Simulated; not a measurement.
Computed properties of Re

Re:
Space group P6₃/mmc (No. 194); a = 2.7754 Å, b = 2.7754 Å, c = 4.4829 Å, α = 90.00°, β = 90.00°, γ = 120.00°

| atom | site | symmetry | x | y | z |
|---|---|---|---|---|---|
| Re | 2d | -6m2 | 0.6667 | 0.3333 | 0.2500 |

Space group P6_3/mmc (No. 194), hcp (Mg type); conventional cell a = b = 2.7754 Å, c = 4.4829 Å, α = β = 90.00°, γ = 120.00°.

Method: the unnamed program at the PBE level (PAW). Geometry: relaxed at this level of theory. Other levels are named where they apply.

Cell and energy:

```
Property               Value
---------------  -----------
Volume per atom     14.95 Å³
Density          20.68 g/cm³
```

Electronic structure:

```
Quantity                                                                    Result
------------------------------------  --------------------------------------------
Electronic character                                             metallic (no gap)
Density of states at the Fermi level  0.77 states/eV per atom (mean over ±0.08 eV)
```

Measured values beside these (the calculation is for a static lattice, so differences also hold thermal and zero-point effects unless the basis says static lattice):

| quantity | measured | PBE | basis and source |
|---|---|---|---|
| V (Å³/atom) | 14.62 | 14.95 | static lattice; 0 K; as given in K. Lejaeghere, V. Van Speybroeck, G. Van Oost et al., Critical reviews in solid state and materials sciences (2013), arXiv:1204.2733 |

The PBE relaxation kept the symmetry of its start. No spin polarisation was allowed. Axis ratios of metals converge slowly with the k-mesh, so a and c are less sure than the volume. Spin–orbit coupling is left out wherever it is not named.

Potentials: the earlier of the program's two PAW sets.
